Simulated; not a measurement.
# SiH3 (doublet): correlated methods under varied settings at distance H1–H2 along a hydrogen transfer = 0.890 Å, part 2 of 2

Gaussian basis; the settings change from run to run. The steps go on from the part before.

## (7) CCSD(T)/def2-SVP

Contents of in.yaml:

```yaml
crystal:
  periodic: [false, false, false]
  atoms:
    - {symbol: H, position_ang: [-2.402126, 0.047936, 0.000000]}
    - {symbol: H, position_ang: [-1.512126, 0.047936, 0.000000]}
    - {symbol: Si, position_ang: [0.121874, 0.047936, 0.000000]}
    - {symbol: H, position_ang: [0.518309, -1.431577, 0.000000]}
basis:
  gaussian: {orbitals: def2-SVP}
magnetization: {spin_polarized: false, initial_magnetization: 1}
hamiltonian: {xc: {name: B3LYP}}
correlation: {method: ccsd_t, electrons: all}
scf: {lower_state_search: light}
```

On the command line:

```console
> dft run in.yaml --threads 1 --pin off --events-out ev --progress --plain --max-ram 2393MiB
```

Log:

```text
Functional definition: B3LYP
  name "B3LYP"
  cite "Stephens, Devlin, Chabalowski & Frisch, J. Phys. Chem. 98, 11623 (1994) doi:10.1021/j100096a001"
  cite "Becke, Phys. Rev. A 38, 3098 (1988) doi:10.1103/PhysRevA.38.3098"
  cite "Lee, Yang & Parr, Phys. Rev. B 37, 785 (1988) doi:10.1103/PhysRevB.37.785"
  cite "Vosko, Wilk & Nusair, Can. J. Phys. 58, 1200 (1980) doi:10.1139/p80-159"
  parameter a0 = 0.2
  parameter ax = 0.72
  parameter ac = 0.81
  exchange = (1 - a0 - ax)*slater_x + ax*b88_x + a0*exact_x
  correlation = (1 - ac)*vwn_rpa_c + ac*lyp_c
323 factors; integrals over basis functions are off by at most 1.3e-3 eV
mean field evaluation 1: about -7919.1907 eV, gradient 9.8e0 eV
mean field evaluation 2: about -7919.2160 eV, gradient 9.7e0 eV
mean field evaluation 4: about -7920.1402 eV, gradient 4.0e0 eV
mean field evaluation 8: about -7920.2504 eV, gradient 1.3e-1 eV
mean field evaluation 16: about -7920.2505 eV, gradient 1.3e-5 eV
mean field evaluation 32: about -7919.7632 eV, gradient 4.1e-1 eV
mean field evaluation 64: about -7919.7632 eV, gradient 4.1e-1 eV
mean field -7920.25052755 eV, -291.0638383490 hartree, gradient 8.8e-7 eV, S^2 0.750000; 6 other end points of the search recorded, 0 dependent functions left out
mean field evaluation 96: about -7902.7698 eV, gradient 3.0e-4 eV
mean field evaluation 128: about -7902.7500 eV, gradient 9.2e-2 eV
reference -7902.43668517 eV, -290.4091917161 hartree; 9, 8 occupied and 24, 25 virtual orbitals, 323 factors
second order -3.19265435 eV of doubles, -0.22345107 eV of singles
cycle   1  -3.90578782 eV  change   -4.9e-1 eV  update   6.1e-2
cycle   2  -4.12130375 eV  change   -2.2e-1 eV  update   2.5e-2
cycle   3  -4.13915176 eV  change   -1.8e-2 eV  update   8.2e-3
cycle   4  -4.14180359 eV  change   -2.7e-3 eV  update   3.8e-3
cycle   5  -4.14187107 eV  change   -6.7e-5 eV  update   1.6e-3
cycle   6  -4.14135081 eV  change    5.2e-4 eV  update   8.0e-4
cycle   7  -4.14145522 eV  change   -1.0e-4 eV  update   4.4e-4
cycle   8  -4.14157426 eV  change   -1.2e-4 eV  update   2.1e-4
cycle   9  -4.14151295 eV  change    6.1e-5 eV  update   9.2e-5
cycle  10  -4.14154351 eV  change   -3.1e-5 eV  update   5.3e-5
cycle  11  -4.14154423 eV  change   -7.1e-7 eV  update   3.5e-5
cycle  12  -4.14154666 eV  change   -2.4e-6 eV  update   1.8e-5
perturbative correction -0.10079362 eV, -0.0037040971 hartree
Total energy: -7906.67902545 eV, -290.5650948458 hartree
```

It took 3.9 s on 1 thread of Arm Neoverse V1, shared host.

From the report: correlation -4.2423 eV; T1 0.014; largest double amplitude 0.10. The orbitals are Kohn-Sham ones, so correlation energy and T1 don't compare with those on Hartree-Fock orbitals.

## (8) CCSDT(Q)/B/6-31++G**

in.yaml: that of step 7 with these lines changed.

```diff
@@ -8,6 +8,5 @@
 basis:
-  gaussian: {orbitals: def2-SVP}
+  gaussian: {orbitals: "6-31++G**"}
 magnetization: {spin_polarized: false, initial_magnetization: 1}
-hamiltonian: {xc: {name: B3LYP}}
-correlation: {method: ccsd_t, electrons: all}
-scf: {lower_state_search: light}
+hamiltonian: {xc: {name: PBE}}
+correlation: {method: ccsdt_q_b, electrons: outside_noble_gas}
```

Launched as before.

Log:

```text
Functional definition: PBE
  name "PBE"
  cite "Perdew, Burke & Ernzerhof, Phys. Rev. Lett. 77, 3865 (1996) doi:10.1103/PhysRevLett.77.3865"
  parent pbe
  parameter kappa = 0.804
  parameter beta = 0.06672455060314922
  exchange = pbe_x(kappa = kappa, mu = beta*pi^2/3)
  correlation = pbe_c(beta = beta)
626 factors; integrals over basis functions are off by at most 2.5e-7 eV
mean field evaluation 1: about -7915.8032 eV, gradient 1.5e1 eV
mean field evaluation 2: about -7915.7973 eV, gradient 1.5e1 eV
mean field evaluation 4: about -7917.4265 eV, gradient 4.3e0 eV
mean field evaluation 8: about -7916.7568 eV, gradient 5.8e0 eV
mean field evaluation 16: about -7917.5228 eV, gradient 2.4e-5 eV
mean field evaluation 32: about -7916.9946 eV, gradient 4.3e-1 eV
mean field evaluation 64: about -7917.4279 eV, gradient 8.4e-1 eV
mean field -7917.52278324 eV, -290.9635955944 hartree, gradient 1.5e-6 eV, S^2 0.750000; 7 other end points of the search recorded, 0 dependent functions left out
mean field evaluation 96: about -7904.8258 eV, gradient 2.0e0 eV
mean field evaluation 128: about -7904.2316 eV, gradient 4.3e0 eV
mean field evaluation 160: about -7904.5089 eV, gradient 8.2e-3 eV
5 core orbitals not correlated: weight in the atoms' cores, before any rotation towards them, 1.000 or more for the frozen orbitals, at most 0.000 for the correlated occupied ones
reference -7904.45811106 eV, -290.4834777475 hartree; 4, 3 occupied and 32, 33 virtual orbitals, 626 factors
second order -2.85004385 eV of doubles, -0.24299694 eV of singles
cycle   1  -3.54131436 eV  change   -4.5e-1 eV  update   6.6e-2
cycle   2  -3.82683673 eV  change   -2.9e-1 eV  update   3.1e-2
cycle   3  -3.86878278 eV  change   -4.2e-2 eV  update   1.2e-2
cycle   4  -3.87168325 eV  change   -2.9e-3 eV  update   6.1e-3
cycle   5  -3.87397215 eV  change   -2.3e-3 eV  update   2.8e-3
cycle   6  -3.87353477 eV  change    4.4e-4 eV  update   1.7e-3
cycle   7  -3.87366455 eV  change   -1.3e-4 eV  update   9.5e-4
cycle   8  -3.87421872 eV  change   -5.5e-4 eV  update   6.1e-4
cycle   9  -3.87412309 eV  change    9.6e-5 eV  update   4.1e-4
cycle  10  -3.87394240 eV  change    1.8e-4 eV  update   2.9e-4
cycle  11  -3.87404176 eV  change   -9.9e-5 eV  update   1.9e-4
cycle  12  -3.87421557 eV  change   -1.7e-4 eV  update   1.2e-4
cycle  13  -3.87423623 eV  change   -2.1e-5 eV  update   4.9e-5
cycle  14  -3.87418853 eV  change    4.8e-5 eV  update   2.5e-5
cycle  15  -3.87415970 eV  change    2.9e-5 eV  update   1.2e-5
cycle  16  -3.87415728 eV  change    2.4e-6 eV  update   5.9e-6
cycle  17  -3.87416234 eV  change   -5.1e-6 eV  update   3.1e-6
cycle  18  -3.87416409 eV  change   -1.7e-6 eV  update   1.6e-6
cycle  19  -3.87416446 eV  change   -3.7e-7 eV  update   8.7e-7
perturbative correction -0.00259747 eV, -0.0000954551 hartree
Total energy: -7908.33487299 eV, -290.6259461204 hartree
```

It took 14 s on 1 thread of Arm Neoverse V1, shared host.

From the report: correlation -3.8768 eV; T1 0.026; largest double amplitude 0.09. The orbitals are Kohn-Sham ones, so correlation energy and T1 don't compare with those on Hartree-Fock orbitals.

## (9) MRCISD+Q(7,7)/6-31G*

in.yaml: that of step 8 with these lines changed.

```diff
@@ -8,5 +8,4 @@
 basis:
-  gaussian: {orbitals: "6-31++G**"}
+  gaussian: {orbitals: "6-31G*", fitting: {mean_field: def2-universal-jkfit}}
 magnetization: {spin_polarized: false, initial_magnetization: 1}
-hamiltonian: {xc: {name: PBE}}
-correlation: {method: ccsdt_q_b, electrons: outside_noble_gas}
+correlation: {method: fic_mrcisd_q, electrons: outside_noble_gas, active_space: {window: {electrons: 7, orbitals: 7}}}
```

Launched as before.

Log:

```text
Functional definition: HF
  name "HF"
  cite "Fock, Z. Phys. 61, 126 (1930) doi:10.1007/BF01340294"
  parent pbe
  exchange = exact_x
  correlation = 0
182 factors; integrals over basis functions are off by at most 9.3e-2 eV
mean field evaluation 1: about -7904.1213 eV, gradient 8.9e0 eV
mean field evaluation 2: about -7904.5745 eV, gradient 2.0e0 eV
mean field evaluation 4: about -7904.6049 eV, gradient 8.8e-2 eV
mean field evaluation 8: about -7904.0257 eV, gradient 4.1e-1 eV
mean field evaluation 16: about -7904.2322 eV, gradient 2.1e0 eV
mean field -7904.60497821 eV, -290.4888750155 hartree, gradient 8.6e-7 eV, S^2 0.750000; 6 other end points of the search recorded, 0 dependent functions left out
reference -7904.60497821 eV, -290.4888750155 hartree; 9, 8 occupied and 16, 17 virtual orbitals, 182 factors
state -7906.19535189 eV, -290.5473201702 hartree
contracted CI cycle   1: correlation 0.00000000 eV, 0.0000000000 hartree, residual 8.18e0 eV
contracted CI cycle   2: correlation -1.40431985 eV, -0.0516078026 hartree, residual 1.95e0 eV
contracted CI cycle   3: correlation -1.47432551 eV, -0.0541804632 hartree, residual 4.13e-1 eV
contracted CI cycle   4: correlation -1.47758691 eV, -0.0543003173 hartree, residual 1.16e-1 eV
contracted CI cycle   5: correlation -1.47782785 eV, -0.0543091717 hartree, residual 3.26e-2 eV
contracted CI cycle   6: correlation -1.47784855 eV, -0.0543099323 hartree, residual 8.98e-3 eV
contracted CI cycle   7: correlation -1.47785011 eV, -0.0543099897 hartree, residual 2.53e-3 eV
contracted CI cycle   8: correlation -1.47785023 eV, -0.0543099941 hartree, residual 7.50e-4 eV
state -7906.19535189 eV, -290.5473201702 hartree; corrected -7907.72743510 eV, -290.6036231896 hartree
Total energy: -7907.72743510 eV, -290.6036231896 hartree
```

Run time: 3 s. Hardware: 1 thread of Arm Neoverse V1, shared host.

From the report: 625 determinants; active occupations 1.98, 1.97, 1.91, 1.00, 0.09, 0.03, 0.02.

## (10) The runs in one table

 † marks a result that the program doubts.

```tsv
level	correlated	functions	energy (eV)	time
NEVPT2(5,5)/cc-pVDZ (beside a point charge)	valence	33	-7908.2053	0.45 s
CASSCF(3,4)/def2-SVP		33	-7903.4179	0.69 s
NEVPT2(1,4)/def2-mTZVP †	outside noble gas	31	-7907.3692	0.42 s
CCSD on ROHF/STO-3G	valence	12	-7814.7614	0.3 s
CCSD on ROHF/6-31++G** (beside a point charge)	outside noble gas	41	-7908.3344	0.93 s
CCSD(T)/def2-SVP (on B3LYP orbitals)	all	33	-7906.6790	3.9 s
CCSDT(Q)/B/6-31++G** (on PBE orbitals)	outside noble gas	41	-7908.3349	14 s
MRCISD+Q(7,7)/6-31G*	outside noble gas	25	-7907.7274	3 s
```

## (11) Summary of results

This closing draws on all 2 parts.

```
quantity                                         value
    runs                                             8
quickest                    CCSD on ROHF/STO-3G, 0.3 s
 slowest  CCSDT(Q)/B/6-31++G** (on PBE orbitals), 14 s
```

In words: Total energies in different bases, with other cores or another treatment of relativity can't be set against each other. CCSDT(Q)/B/6-31++G** (on PBE orbitals) took 45 times as long as CCSD on ROHF/STO-3G; the jobs differ in more than the method.
